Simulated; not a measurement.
# C₆H₁₀: one molecule under many settings, part 2 of 2

Gaussian basis; the settings change from run to run.

### 9 PBEsol/def2-TZVP

Set apart from the defaults: charge -1, multiplicity 2, atoms shaken by 0.03 Å, density fitting with cc-pVTZ-jkfit, D3(BJ) dispersion.

File in.yaml:

```yaml
crystal:
  periodic: [false, false, false]
  atoms:
    - {symbol: C, position_ang: [-0.195890, 0.142429, 2.244724]}
    - {symbol: C, position_ang: [0.063897, 0.041363, 0.732597]}
    - {symbol: C, position_ang: [1.170782, -0.023337, 0.072980]}
    - {symbol: C, position_ang: [1.022674, -0.259865, -1.425674]}
    - {symbol: C, position_ang: [-0.496783, 0.161152, -1.572941]}
    - {symbol: C, position_ang: [-1.133054, -0.101955, -0.239679]}
    - {symbol: H, position_ang: [-0.768902, -0.699426, 2.523157]}
    - {symbol: H, position_ang: [-0.717454, 1.033408, 2.410545]}
    - {symbol: H, position_ang: [0.769469, 0.160128, 2.749749]}
    - {symbol: H, position_ang: [2.163580, 0.006164, 0.581060]}
    - {symbol: H, position_ang: [1.717588, 0.434466, -1.997243]}
    - {symbol: H, position_ang: [1.306864, -1.242151, -1.680691]}
    - {symbol: H, position_ang: [-0.556492, 1.129204, -1.868374]}
    - {symbol: H, position_ang: [-0.874481, -0.507958, -2.370704]}
    - {symbol: H, position_ang: [-1.906751, 0.579606, -0.022146]}
    - {symbol: H, position_ang: [-1.591623, -1.127391, -0.120434]}
basis:
  gaussian: {orbitals: def2-TZVP, fitting: {mean_field: cc-pVTZ-jkfit}}
total_charge: -1
magnetization: {spin_polarized: true, initial_magnetization: 1}
hamiltonian: {xc: {name: PBEsol}, dispersion: d3bj}
output: {forces: true}
```

The run is started by

```sh
> dft run in.yaml --threads 2 --pin off --events-out ev --progress --plain --max-ram 32768MiB --backend cpu
```

Output:

```text
Functional definition: PBEsol
  name "PBEsol"
  cite "Perdew et al., Phys. Rev. Lett. 100, 136406 (2008) doi:10.1103/PhysRevLett.100.136406"
  cite "Perdew, Burke & Ernzerhof, Phys. Rev. Lett. 77, 3865 (1996) doi:10.1103/PhysRevLett.77.3865"
  parent pbesol
  exchange = pbesol_x
  correlation = pbesol_c
774 factors; integrals over basis functions are off by at most 3.3e-1 eV
mean field evaluation 1: about -6330.3320 eV, gradient 5.7e1 eV
mean field evaluation 2: about -6228.0648 eV, gradient 1.4e2 eV
mean field evaluation 4: about -6344.7017 eV, gradient 2.3e1 eV
mean field evaluation 8: about -6347.3791 eV, gradient 1.3e0 eV
mean field evaluation 16: about -6347.3875 eV, gradient 5.5e-3 eV
mean field evaluation 32: about -6345.6646 eV, gradient 2.4e0 eV
mean field -6347.38747801 eV, -233.2621874030 hartree, gradient 1.4e-5 eV, S^2 0.750842; 10 other end points of the search recorded, 0 dependent functions left out
the calculation of the forces begins
reference -6347.38753931 eV, -233.2621896557 hartree; 24, 23 occupied and 222, 223 virtual orbitals, 774 factors
Total energy: -6347.52251686 eV, -233.2671499894 hartree
Atom 0 at    -0.195890     0.142429     2.244724 Å, force     2.197797    -0.193735    -2.812995 eV/Å
Atom 1 at     0.063897     0.041363     0.732597 Å, force    -4.125407     0.660924     1.704829 eV/Å
Atom 2 at     1.170782    -0.023337     0.072980 Å, force     3.678908    -0.902319    -1.354300 eV/Å
Atom 3 at     1.022674    -0.259865    -1.425674 Å, force    -0.664022     3.279833     1.515271 eV/Å
Atom 4 at    -0.496783     0.161152    -1.572941 Å, force     1.534316    -4.809375    -0.192109 eV/Å
Atom 5 at    -1.133054    -0.101955    -0.239679 Å, force     1.830761    -0.942641     0.851978 eV/Å
Atom 6 at    -0.768902    -0.699426     2.523157 Å, force    -1.156730    -1.597433     0.759868 eV/Å
Atom 7 at    -0.717454     1.033408     2.410545 Å, force    -1.194999     1.761301     0.592186 eV/Å
Atom 8 at     0.769469     0.160128     2.749749 Å, force     0.445750    -0.066295     0.508031 eV/Å
Atom 9 at     2.163580     0.006164     0.581060 Å, force    -0.235020    -0.075982    -0.219866 eV/Å
Atom 10 at     1.717588     0.434466    -1.997243 Å, force    -0.276554    -0.121139    -0.031984 eV/Å
Atom 11 at     1.306864    -1.242151    -1.680691 Å, force     0.055703    -1.732552    -0.526352 eV/Å
Atom 12 at    -0.556492     1.129204    -1.868374 Å, force    -0.211082     3.475331    -0.934314 eV/Å
Atom 13 at    -0.874481    -0.507958    -2.370704 Å, force    -0.615737     0.070807    -0.217585 eV/Å
Atom 14 at    -1.906751     0.579606    -0.022146 Å, force    -1.434491     1.339800     0.541748 eV/Å
Atom 15 at    -1.591623    -1.127391    -0.120434 Å, force     0.170807    -0.146526    -0.184407 eV/Å
Dipole moment:     0.239166     0.149113    -0.115250 e Å
```

Wall time 21 s (2 threads of AMD EPYC 7R13, shared host).

Largest force 5.052 eV/Å, ⟨S²⟩ 0.751.

### 10 PBE0/cc-pVTZ

This run has charge -1, multiplicity 2, restricted open-shell orbitals, atoms shaken by 0.15 Å, D3(BJ) dispersion, high accuracy, the search for lower states set to light.

File in.yaml:

```yaml
crystal:
  periodic: [false, false, false]
  atoms:
    - {symbol: C, position_ang: [-0.143248, 0.110624, 2.206912]}
    - {symbol: C, position_ang: [0.212782, -0.032673, 0.584638]}
    - {symbol: C, position_ang: [1.427502, 0.071861, 0.196923]}
    - {symbol: C, position_ang: [1.227435, 0.047303, -1.548541]}
    - {symbol: C, position_ang: [-0.337905, 0.043253, -1.709855]}
    - {symbol: C, position_ang: [-1.061423, -0.133542, -0.234296]}
    - {symbol: H, position_ang: [-0.973048, -0.728241, 2.730179]}
    - {symbol: H, position_ang: [-0.670930, 1.075147, 2.496020]}
    - {symbol: H, position_ang: [0.945792, 0.298843, 2.679163]}
    - {symbol: H, position_ang: [1.783374, 0.051860, 0.569685]}
    - {symbol: H, position_ang: [1.555840, 0.380553, -1.819414]}
    - {symbol: H, position_ang: [1.575278, -1.320277, -1.640907]}
    - {symbol: H, position_ang: [-0.574965, 1.247063, -1.426041]}
    - {symbol: H, position_ang: [-0.973545, -0.588915, -2.457222]}
    - {symbol: H, position_ang: [-1.726297, 0.664030, -0.193375]}
    - {symbol: H, position_ang: [-1.723207, -1.174948, -0.072371]}
basis:
  gaussian: {orbitals: cc-pVTZ}
total_charge: -1
magnetization: {spin_polarized: false, initial_magnetization: 1}
hamiltonian: {xc: {name: PBE0}, dispersion: d3bj}
accuracy: high
scf: {lower_state_search: light}
```

The run is started by

```sh
> dft run in.yaml --threads 2 --pin off --events-out ev --progress --plain --max-ram 32768MiB --backend cuda --devices 0, --max-vram 18GiB
```

Output:

```text
Functional definition: PBE0
  name "PBE0"
  cite "Adamo & Barone, J. Chem. Phys. 110, 6158 (1999) doi:10.1063/1.478522"
  cite "Perdew, Burke & Ernzerhof, Phys. Rev. Lett. 77, 3865 (1996) doi:10.1103/PhysRevLett.77.3865"
  parent pbe
  parameter a = 0.25
  parameter kappa = 0.804
  parameter beta = 0.06672455060314922
  exchange = (1 - a)*pbe_x(kappa = kappa, mu = beta*pi^2/3) + a*exact_x
  correlation = pbe_c(beta = beta)
5796 factors; integrals over basis functions are off by at most 1.9e-8 eV
mean field evaluation 1: about -6307.6740 eV, gradient 9.5e1 eV
mean field evaluation 2: about -6307.7742 eV, gradient 9.5e1 eV
mean field evaluation 4: about -6324.5888 eV, gradient 4.1e1 eV
mean field evaluation 8: about -6330.2634 eV, gradient 2.0e0 eV
mean field evaluation 16: about -6330.2924 eV, gradient 2.9e-1 eV
mean field evaluation 32: about -6330.3090 eV, gradient 2.2e-6 eV
mean field evaluation 64: about -6330.2151 eV, gradient 8.8e-1 eV
mean field evaluation 96: about -6310.2875 eV, gradient 6.7e1 eV
mean field evaluation 128: about -6322.1264 eV, gradient 7.9e0 eV
mean field -6330.30897855 eV, -232.6345641243 hartree, gradient 1.9e-8 eV, S^2 0.750000; 10 other end points of the search recorded, 0 dependent functions left out
reference -6330.30898207 eV, -232.6345642537 hartree; 24, 23 occupied and 296, 297 virtual orbitals, 5796 factors
Total energy: -6330.62424074 eV, -232.6461497960 hartree
```

Wall time 50 s (1 × H100 (card shared with other runs) with 2 threads of AMD EPYC 7R13, shared host); peak host memory 1.5 GiB.

### 11 The runs in one table

```tsv
level	charge	multiplicity	geometry	functions	energy (eV)	time
r2SCAN50/def2-TZVPD	0	1	relaxed	312	-6382.487	32 s
RPA/pcseg-2	0	1	shaken	320	-6359.025	23 s
revPBE/STO-3G	0	1	relaxed	40	-6308.016	0.96 s
RPBE/x2c-TZVPPall	1	2	relaxed	326	-6383.568	27 s
r2SCANh/6-31G	0	1	relaxed	74	-6379.088	2.8 s
B3LYP5/def2-mTZVP	0	1	relaxed	144	-6382.310	16 s
RPA/STO-3G	-1	2	relaxed	40	-6273.356	2 s
PBEsol/def2-TZVP	-1	2	shaken	246	-6347.523	21 s
PBE0/cc-pVTZ	-1	2	shaken	320	-6330.624	50 s
```

### 12 Results

What follows sums up all 2 parts.

```
                                         quantity                  value
                                             runs                      9
                                         quickest  revPBE/STO-3G, 0.96 s
                                          slowest     PBE0/cc-pVTZ, 50 s
spread of total energies, same state and geometry                74.5 eV
                  dipole, same state and geometry         0.24 to 0.28 D
```

**Reading.** Run time spans a factor of 52, from revPBE/STO-3G to PBE0/cc-pVTZ. The jobs differ in tasks and options as well as level. Total energies at one charge and spin differ by 74 eV between levels, so only differences within one level mean anything. At the PBE0-D4/def2-TZVP geometry and in the same state, runs without warnings or point charges leave forces up to 0.48 eV/Å (r2SCAN50/def2-TZVPD).
